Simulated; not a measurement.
# AlSiH (triplet): inputs that go wrong at distance Si1–Al2 = 6.404 Å

3 inputs are run for AlSiH (triplet) as typed; the log has to tell whether the result can be used and what must change.

Method: the settings change from run to run; program: unnamed code, Gaussian basis.

17 further runs of the same task are left out: 13 that didn't finish, 4 set aside as unsound or not needed.

### 1 What is computed

The geometry derives from a PBE0/def2-TZVP stationary point (not a proven minimum). One bond is set to the value named and the two fragments are kept rigid.

3 atoms, charge 0, spin multiplicity 3.

Atoms are counted from 1 here; the program's logs count them from 0.

Bond lengths: Al2–H3 1.599 Å.

As a file:

```xyz
3

Si    0.0000    0.0000    4.8023
Al    0.0000    0.0000   -1.6017
H     0.0000    0.0000   -3.2006
```

### 2 Attempt 1

in.yaml reads:

```yaml
crystal:
  periodic: [false, false, false]
  atoms:
    - {symbol: Si, position_ang: [0.000000, 0.000000, 4.802289]}
    - {symbol: Al, position_ang: [0.000000, 0.000000, -1.601711]}
    - {symbol: H, position_ang: [0.000000, 0.000000, -3.200577]}
basis:
  gaussian: {orbitals: "6-31++G**"}
magnetization: {spin_polarized: false, initial_magnetization: 2}
correlation: {method: fic_mrcisd_q, electrons: valence, active_space: {window: {electrons: 4, orbitals: 4}, places: [1, 2]}}
```

The run is started by

```console
$ dft run in.yaml --threads 1 --pin off --events-out ev --progress --plain --max-ram 2393MiB
```

The program printed:

```text
Error: invalid value for `correlation.active_space`: name one of window, places and ras
```

Run time: 0.03 s. Hardware: 1 thread of Arm Neoverse V1, shared host.

What is wrong: The run was refused. The active space is defined twice. Cure: keep one definition.

### 3 Attempt 2

in.yaml reads:

```yaml
crystal:
  periodic: [false, false, false]
  atoms:
    - {symbol: Si, position_ang: [0.000000, 0.000000, 4.802289]}
    - {symbol: Al, position_ang: [0.000000, 0.000000, -1.601711]}
    - {symbol: H, position_ang: [0.000000, 0.000000, -3.200577]}
basis:
  gaussian: {orbitals: 6-31G}
magnetization: {spin_polarized: false, initial_magnetization: 2}
hamiltonian: {xc: {name: PBE0}}
correlation: {method: CCSDT(Q), electrons: outside_noble_gas, diis_vectors: 2}
accuracy: high
scf: {omitted_lower_state_checks: [cluster_reference]}
```

The command is unchanged.

The program printed:

```text
Error: YAML parse error: error: line 11 column 23: unknown variant `CCSDT(Q)`, expected one of mp2, rpa, ccsd, ccsd_t, bccd, bccd_t, ccsdt, ccsdt_q, ccsdt_q_b, ccsdtq, fci, sc_nevpt2, fic_nevpt4_sd, fic_mrcisd_q, fic_mrcisd_q_relaxed
  --> <input>:11:23
   |
 9 | magnetization: {spin_polarized: false, initial_magnetization: 2}
10 | hamiltonian: {xc: {name: PBE0}}
11 | correlation: {method: CCSDT(Q), electrons: outside_noble_gas, diis_vectors: 2}
   |                       ^ unknown variant `CCSDT(Q)`, expected one of mp2, rpa, ccsd, ccsd_t, bccd, bccd_t, ccsdt, ccsdt_q, ccsdt_q_b, ccsdtq, fci, sc_nevpt2, fic_nevpt4_sd, fic_mrcisd_q, fic_mrcisd_q_relaxed
12 | accuracy: high
13 | scf: {omitted_lower_state_checks: [cluster_reference]}
   |
```

Run time: 0.03 s. Hardware: 1 thread of Arm Neoverse V1, shared host.

**Diagnosis.** The run was refused. The method's name isn't one that the program knows. Fix: name one from the list in the message.

### 4 Attempt 3

in.yaml reads:

```yaml
crystal:
  periodic: [false, false, false]
  atoms:
    - {symbol: Si, position_ang: [0.000000, 0.000000, 9.074886]}
    - {symbol: Al, position_ang: [0.000000, 0.000000, -3.026753]}
    - {symbol: H, position_ang: [0.000000, 0.000000, -6.048130]}
basis:
  gaussian: {orbitals: 6-31G}
magnetization: {spin_polarized: false, initial_magnetization: 2}
hamiltonian: {xc: {name: PBE}}
correlation: {method: ccsdt, electrons: outside_noble_gas}
scf: {lower_state_search: light}
```

Same command.

The program printed, shortened:

```text
Functional definition: PBE
  name "PBE"
  cite "Perdew, Burke & Ernzerhof, Phys. Rev. Lett. 77, 3865 (1996) doi:10.1103/PhysRevLett.77.3865"
  parent pbe
[...]
514 factors; integrals over basis functions are off by at most 4.6e-8 eV
[...]
mean field -14474.67610345 eV, -531.9345355138 hartree, gradient 9.6e-11 eV, S^2 2.000000; 11 other end points of the search recorded, 0 dependent functions left out
[...]
unrestricted determinant -14454.39844956 eV, -531.1893454783 hartree, S^2 2.7685
10 core orbitals not correlated: weight in the atoms' cores, before any rotation towards them, 1.000 or more for the frozen orbitals, at most 0.000 for the correlated occupied ones
reference -14453.35779073 eV, -531.1511019716 hartree; 5, 3 occupied and 13, 15 virtual orbitals, 514 factors
second order -1.74174617 eV of doubles, -0.18646326 eV of singles
cycle   1  -2.36201201 eV  change   -5.8e-1 eV  update   1.1e-1
[...]
cycle  18  -2.93479141 eV  change    7.4e-8 eV  update   1.9e-7
WARN: these amplitudes may be one of several solutions (largest doubles amplitude 0.35, level shift 0.95 eV)
Total energy: -14456.29258214 eV, -531.2589535667 hartree
```

It took 9.5 s on 1 thread of Arm Neoverse V1, shared host.

Diagnosis: The run converged, which proves nothing about the input. The coordinates are scaled by the bohr-ångström factor. The shortest distance is 3.02 Å, against 1.60 Å in the geometry of step 1. Its energy belongs to another geometry. To mend it, restore the coordinates in ångström.

### 5 Summary

| attempt | level | ended | cause | time |
| --- | --- | --- | --- | --- |
| 1 | MRCISD+Q(4,4)/6-31++G** | refused | the active space is defined twice | 0.03 s |
| 2 | 'CCSDT(Q)'/6-31G | refused | the method's name isn't one that the program knows | 0.03 s |
| 3 | CCSDT/6-31G | converged | the coordinates are scaled by the bohr-ångström factor | 9.5 s |

2 refused, 1 converged. The input that converges on a wrong geometry or spin is the dangerous one: no error points at it, so geometry and ⟨S²⟩ have to be checked.
